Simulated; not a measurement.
# BCl2H (BHCl₂): a spread of methods and bases, part 2 of 2

Gaussian basis; the settings change from run to run.

## (9) wPBEh/6-31++G**

Input file in.yaml:

```yaml
crystal:
  periodic: [false, false, false]
  atoms:
    - {symbol: B, position_ang: [-0.068833, -0.114348, 0.000555]}
    - {symbol: Cl, position_ang: [1.669208, -0.156927, 0.012695]}
    - {symbol: Cl, position_ang: [-0.920002, 1.401546, -0.018119]}
    - {symbol: H, position_ang: [-0.680373, -1.130271, 0.004869]}
basis:
  gaussian: {orbitals: "6-31++G**"}
hamiltonian: {xc: {name: wPBEh}}
scf: {omitted_lower_state_checks: [starts]}
output: {forces: true}
```

The run is started by

```
dft run in.yaml --threads 2 --pin off --events-out ev --progress --plain --max-ram 4352MiB
```

Output, shortened:

```text
Functional definition: wPBEh
  name "wPBEh"
  cite "Heyd, Scuseria & Ernzerhof, J. Chem. Phys. 118, 8207 (2003) doi:10.1063/1.1564060"
  cite "Krukau, Vydrov, Izmaylov & Scuseria, J. Chem. Phys. 125, 224106 (2006) doi:10.1063/1.2404663"
  cite "Heyd & Scuseria, J. Chem. Phys. 120, 7274 (2004) doi:10.1063/1.1668634"
  cite "Ernzerhof & Perdew, J. Chem. Phys. 109, 3313 (1998) doi:10.1063/1.476928"
  cite "Perdew, Burke & Ernzerhof, Phys. Rev. Lett. 77, 3865 (1996) doi:10.1103/PhysRevLett.77.3865"
  parent pbe
[...]
612 factors; integrals over basis functions are off by at most 9.4e-4 eV
73 factors; integrals over basis functions are off by at most 1.7e-6 eV
[...]
mean field -25730.86401931 eV, -945.5918117034 hartree, gradient 3.5e-6 eV, S^2 0.000000; 0 other end points of the search recorded, 0 dependent functions left out
[...]
reference -25730.86408106 eV, -945.5918139729 hartree; 20, 20 occupied and 51, 51 virtual orbitals, 612 factors
Total energy: -25730.86408106 eV, -945.5918139729 hartree
Atom 0 at    -0.068833    -0.114348     0.000555 Å, force     0.004855     0.008268    -0.000706 eV/Å
Atom 1 at     1.669208    -0.156927     0.012695 Å, force     0.061650    -0.022201     0.000802 eV/Å
Atom 2 at    -0.920002     1.401546    -0.018119 Å, force    -0.048414     0.043932    -0.000507 eV/Å
Atom 3 at    -0.680373    -1.130271     0.004869 Å, force    -0.018091    -0.029998     0.000410 eV/Å
Dipole moment:    -0.064129    -0.106547     0.000486 e Å
Checks for a lower state left out: starts
```

It took 1.1 s on 2 threads of Arm Neoverse V2, shared host.

Largest force 0.066 eV/Å, dipole 0.60 D.

## (10) revPBE0/6-31++G**

This run has a point charge of 2.00 e beside it, D4 dispersion, relativity set to none.

in.yaml, as its differences from that of step 9:

```diff
@@ -8,5 +8,4 @@
 basis:
-  gaussian: {orbitals: "6-31++G**"}
-hamiltonian: {xc: {name: wPBEh}}
-scf: {omitted_lower_state_checks: [starts]}
+  gaussian: {orbitals: "6-31++G**", point_charges: [{charge: 2.00, position_ang: [4.692, 0.312, 0.721]}]}
+hamiltonian: {xc: {name: revPBE0}, dispersion: d4, pseudopotentials: {relativity: none}}
 output: {forces: true}
```

Launched as before.

Output, shortened:

```text
Functional definition: revPBE0
  name "revPBE0"
  cite "Zhang & Yang, Phys. Rev. Lett. 80, 890 (1998) doi:10.1103/PhysRevLett.80.890"
  cite "Adamo & Barone, J. Chem. Phys. 110, 6158 (1999) doi:10.1063/1.478522"
  cite "Perdew, Burke & Ernzerhof, Phys. Rev. Lett. 77, 3865 (1996) doi:10.1103/PhysRevLett.77.3865"
[...]
612 factors; integrals over basis functions are off by at most 9.4e-4 eV
[...]
mean field -25735.86658201 eV, -945.7756524921 hartree, gradient 7.9e-5 eV, S^2 0.000000; 0 other end points of the search recorded, 0 dependent functions left out
[...]
reference -25735.86664691 eV, -945.7756548771 hartree; 20, 20 occupied and 51, 51 virtual orbitals, 612 factors
Total energy: -25736.06082844 eV, -945.7827909167 hartree
Atom 0 at    -0.068833    -0.114348     0.000555 Å, force    -2.904135     1.324494    -0.017492 eV/Å
Atom 1 at     1.669208    -0.156927     0.012695 Å, force     3.247568    -0.025363     0.401638 eV/Å
Atom 2 at    -0.920002     1.401546    -0.018119 Å, force     0.644863    -0.870111     0.001187 eV/Å
Atom 3 at    -0.680373    -1.130271     0.004869 Å, force     0.351909    -0.233849    -0.037378 eV/Å
Dipole moment:    -1.230514     0.009676    -0.111109 e Å
```

Wall time 1.1 s (2 threads of Arm Neoverse V2, shared host).

Largest force 3.272 eV/Å, dipole 5.93 D.

## (11) wB97X/6-31G

Options: atoms shaken by 0.03 Å, high accuracy.

Input file in.yaml:

```yaml
crystal:
  periodic: [false, false, false]
  atoms:
    - {symbol: B, position_ang: [-0.000003, -0.141440, -0.038961]}
    - {symbol: Cl, position_ang: [1.691540, -0.164911, 0.042829]}
    - {symbol: Cl, position_ang: [-0.898079, 1.392184, -0.058581]}
    - {symbol: H, position_ang: [-0.708195, -1.108273, -0.001274]}
basis:
  gaussian: {orbitals: 6-31G}
hamiltonian: {xc: {name: wB97X}}
accuracy: high
scf: {omitted_lower_state_checks: [starts]}
output: {forces: true}
```

Same command.

Output, shortened:

```text
Functional definition: wB97X
  name "wB97X"
  cite "Chai & Head-Gordon, J. Chem. Phys. 128, 084106 (2008) doi:10.1063/1.2834918"
  cite "Becke, J. Chem. Phys. 107, 8554 (1997) doi:10.1063/1.475007"
[...]
  # The coefficients of nought are those of the uniform gas.
[...]
      + exact_x_lr(omega)
[...]
      + integral(e_c_pw_opposite_spin*poly(b97_u_opposite, 1, cos1, cos2, cos3, cos4))
[...]
808 factors; integrals over basis functions are off by at most 3.6e-9 eV
247 factors; integrals over basis functions are off by at most 1.1e-9 eV
[...]
mean field -25737.06337805 eV, -945.8196339352 hartree, gradient 3.3e-8 eV, S^2 0.000000; 0 other end points of the search recorded, 0 dependent functions left out
[...]
reference -25737.06337609 eV, -945.8196338631 hartree; 20, 20 occupied and 17, 17 virtual orbitals, 808 factors
Total energy: -25737.06337609 eV, -945.8196338631 hartree
Atom 0 at    -0.000003    -0.141440    -0.038961 Å, force    -2.586880    -0.237925     0.219113 eV/Å
Atom 1 at     1.691540    -0.164911     0.042829 Å, force     2.056777    -0.207305     0.007825 eV/Å
Atom 2 at    -0.898079     1.392184    -0.058581 Å, force    -0.066616     0.323314    -0.095155 eV/Å
Atom 3 at    -0.708195    -1.108273    -0.001274 Å, force     0.596719     0.121916    -0.131782 eV/Å
Dipole moment:    -0.014827    -0.220385    -0.011146 e Å
Checks for a lower state left out: starts
```

It took 4.1 s on 2 threads of Arm Neoverse V2, shared host.

Largest force 2.607 eV/Å, dipole 1.06 D.

## (12) B97M-V/def2-SVPD

Set apart from the defaults: atoms shaken by 0.08 Å, relativity set to scalar.

Input file in.yaml:

```yaml
crystal:
  periodic: [false, false, false]
  atoms:
    - {symbol: B, position_ang: [-0.132937, -0.101530, 0.101191]}
    - {symbol: Cl, position_ang: [1.548643, -0.209659, -0.139145]}
    - {symbol: Cl, position_ang: [-1.044761, 1.364838, -0.008231]}
    - {symbol: H, position_ang: [-0.694628, -1.082974, -0.168175]}
basis:
  gaussian: {orbitals: def2-SVPD}
hamiltonian: {xc: {name: B97M-V}, pseudopotentials: {relativity: scalar}}
output: {forces: true}
```

Launched as before.

Output, shortened:

```text
Functional definition: B97M-V
  name "B97M-V"
  cite "Mardirossian & Head-Gordon, J. Chem. Phys. 142, 074111 (2015) doi:10.1063/1.4907719"
  cite "Becke, J. Chem. Phys. 107, 8554 (1997) doi:10.1063/1.475007"
  cite "Vydrov & Van Voorhis, J. Chem. Phys. 133, 244103 (2010) doi:10.1063/1.3521275"
  # Of w^i u^j: cxij and so on, Table III.
[...]
  gx(w, u) = cx00 + cx01*u + cx02*u^2 + (cx10 + cx11*u)*w
  gss(w, u) = css00 + css02*u^2 + css10*w + (css32*w^3 + css42*w^4)*u^2
  gos(w, u) = cos00 + cos01*u + cos03*u^3 + cos10*w + cos32*w^3*u^2
[...]
      + integral(e_c_pw_mod_opposite_spin*gos(b97_w_opposite, b97_u_opposite)) + vv10(b, c)
775 factors; their error is unknown
[...]
mean field -25793.44794883 eV, -947.8917286927 hartree, gradient 8.3e-6 eV, S^2 0.000000; 0 other end points of the search recorded, 0 dependent functions left out
[...]
reference -25793.44801570 eV, -947.8917311499 hartree; 20, 20 occupied and 62, 62 virtual orbitals, 775 factors
Total energy: -25793.44801570 eV, -947.8917311499 hartree
Relativity: scalar
Atom 0 at    -0.132937    -0.101530     0.101191 Å, force    -0.565736     0.077015    -1.501020 eV/Å
Atom 1 at     1.548643    -0.209659    -0.139145 Å, force     1.234439     0.300770     0.402943 eV/Å
Atom 2 at    -1.044761     1.364838    -0.008231 Å, force     0.014859     0.453488     0.499745 eV/Å
Atom 3 at    -0.694628    -1.082974    -0.168175 Å, force    -0.683562    -0.831274     0.598333 eV/Å
Dipole moment:    -0.014527    -0.071612     0.057859 e Å
```

Wall time 3.2 s (2 threads of Arm Neoverse V2, shared host).

Largest force 1.606 eV/Å, dipole 0.45 D.

## (13) LC-wPBE/cc-pVDZ

Set apart from the defaults: atoms shaken by 0.15 Å.

Input file in.yaml:

```yaml
crystal:
  periodic: [false, false, false]
  atoms:
    - {symbol: B, position_ang: [-0.081859, -0.254264, 0.156927]}
    - {symbol: Cl, position_ang: [1.651834, 0.107368, 0.084033]}
    - {symbol: Cl, position_ang: [-0.707561, 1.509009, -0.097602]}
    - {symbol: H, position_ang: [-0.620834, -1.255935, 0.022958]}
basis:
  gaussian: {orbitals: cc-pVDZ}
hamiltonian: {xc: {name: LC-wPBE}}
output: {forces: true}
```

Same command.

Output, shortened:

```text
Functional definition: LC-wPBE
  name "LC-wPBE"
  cite "Vydrov & Scuseria, J. Chem. Phys. 125, 234109 (2006) doi:10.1063/1.2409292"
  cite "Heyd & Scuseria, J. Chem. Phys. 120, 7274 (2004) doi:10.1063/1.1668634"
  cite "Ernzerhof & Perdew, J. Chem. Phys. 109, 3313 (1998) doi:10.1063/1.476928"
  cite "Perdew, Burke & Ernzerhof, Phys. Rev. Lett. 77, 3865 (1996) doi:10.1103/PhysRevLett.77.3865"
  parent pbe
[...]
564 factors; integrals over basis functions are off by at most 8.3e-4 eV
192 factors; integrals over basis functions are off by at most 1.8e-5 eV
[...]
mean field -25731.70745083 eV, -945.6228072403 hartree, gradient 4.6e-5 eV, S^2 0.000000; 0 other end points of the search recorded, 0 dependent functions left out
[...]
reference -25731.70745084 eV, -945.6228072404 hartree; 20, 20 occupied and 35, 35 virtual orbitals, 564 factors
Total energy: -25731.70745084 eV, -945.6228072404 hartree
Atom 0 at    -0.081859    -0.254264     0.156927 Å, force     1.777751     5.155732    -1.373277 eV/Å
Atom 1 at     1.651834     0.107368     0.084033 Å, force     0.114805    -1.777334     0.512295 eV/Å
Atom 2 at    -0.707561     1.509009    -0.097602 Å, force    -1.087089    -2.213564     0.551973 eV/Å
Atom 3 at    -0.620834    -1.255935     0.022958 Å, force    -0.805467    -1.164834     0.309010 eV/Å
Dipole moment:    -0.066518    -0.334550     0.070064 e Å
```

Run time: 0.7 s. Hardware: 2 threads of Arm Neoverse V2, shared host.

Largest force 5.624 eV/Å, dipole 1.67 D.

## (14) All runs side by side

```tsv
level	charge	multiplicity	geometry	functions	energy (eV)	time
LC-wPBE/STO-3G	0	1	relaxed	24	-25450.686	0.6 s
r2SCAN50/aug-cc-pVDZ	0	1	relaxed	86	-25737.881	1.9 s
PBE/aug-cc-pVDZ	0	1	relaxed, point charge	86	-25728.863	0.9 s
wB97M-V/cc-pVTZ	0	1	relaxed, point charge	112	-25739.899	3.2 s
wB97X-V/6-31++G**	0	1	relaxed	71	-25735.101	1.4 s
B97/def2-SVPD	0	1	shaken, point charge	82	-25726.501	0.75 s
r2SCAN50/cc-pVTZ-DK	0	1	scaled	112	-25812.023	1.8 s
wPBEh/6-31++G**	0	1	relaxed	71	-25730.864	1.1 s
revPBE0/6-31++G**	0	1	relaxed, point charge	71	-25736.061	1.1 s
wB97X/6-31G	0	1	shaken	37	-25737.063	4.1 s
B97M-V/def2-SVPD	0	1	shaken	82	-25793.448	3.2 s
LC-wPBE/cc-pVDZ	0	1	shaken	55	-25731.707	0.7 s
```

## (15) What came out

What follows sums up all 2 parts.

| quantity | value |
| --- | --- |
| runs | 12 |
| quickest | LC-wPBE/STO-3G, 0.6 s |
| slowest | wB97X/6-31G, 4.1 s |
| spread of total energies, same state and geometry | 287.2 eV |
| dipole, same state and geometry | 0.60 to 1.04 D |

What this shows: Run time spans a factor of 7, from LC-wPBE/STO-3G to wB97X/6-31G. The jobs differ in tasks and options as well as level. Total energies at one charge and spin differ by 287 eV between levels, so only differences within one level mean anything. At the r2SCAN-D4/def2-TZVP geometry and in the same state, runs without warnings or point charges leave forces up to 0.85 eV/Å (LC-wPBE/STO-3G), against 5.6 eV/Å where the atoms were moved. At that geometry and state the dipole changes by 75 % between the lowest and highest value.
